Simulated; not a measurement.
A calculation on anti-La2O3-type Mg₃Sb₂ returned lattice constant a 4.596 Å, lattice parameter c 7.273 Å, equilibrium volume per atom 26.61 Å³/atom.

For reference: lattice constant a 4.562 Å (measured, 299 K, no zero-point or thermal correction; as tabulated in arXiv:1807.00599); lattice parameter c 7.229 Å (measured, 299 K, not corrected to a static lattice; as tabulated in arXiv:1807.00599).

### Question
Which level of theory produced these numbers?
A) r²SCAN+SOC
B) PBE+SOC
C) PBE-D4
D) HSE06

### Answer
B, PBE+SOC

The others give: PBE-D4 4.536 Å, 7.168 Å, 25.54 Å³/atom; r²SCAN+SOC 4.567 Å, 7.246 Å, 26.17 Å³/atom; HSE06 4.568 Å, 7.210 Å, 26.06 Å³/atom.

Unless a cell is named, each level is at its own relaxed cell (HSE06 26.06, PBE+SOC 26.61, PBE-D4 25.54, r²SCAN+SOC 26.18 Å³/atom).

Caveats: the gap of the solid is closed in this run (PBE+SOC). The program's density-functional and Hartree–Fock values are scalar-relativistic unless marked +SOC, with PAW data made under PBE.
